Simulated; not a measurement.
Results of PBEsol-D3(BJ) (PAW) for chalcopyrite ZnSiP₂.

Settings: plane-wave cutoff 520 eV, 10×10×10 k mesh, Fermi–Dirac smearing 0.01 eV, scalar-relativistic PAW data made under PBE.

Computed at the level's own relaxed cell.

Predict the pressure derivative B′ of the bulk modulus, band gap, lattice parameter c and volume per atom.


* **pressure derivative B′ of the bulk modulus**: 4.4
* **band gap**: 1.10 eV (direct)
* **lattice parameter c**: 10.353 Å
* **volume per atom**: 18.21 Å³/atom

Measured, for comparison: band gap 2.1 eV (temperature not stated, not corrected to a static lattice, single crystal, optical, our sources range from 2.07 to 2.30; as tabulated in Martinez et al. (2015), arXiv:1506.05371); lattice parameter c 10.450 Å (293 K, not corrected to a static lattice; as tabulated in Martinez et al. (2015), arXiv:1506.05371). Computed (rounded) less measured: band gap -1.00 eV (-0.97 eV to -1.20 eV over the range), lattice parameter c -0.9 %. A static lattice is as a rule a little smaller and stiffer than an uncorrected measurement, which can account for part of this.

Note: the bulk modulus comes from volumes at which shape and atoms were relaxed.

Static lattice: no zero-point or thermal effects.

Cost on a shared machine: around 20 core-minutes (rough).
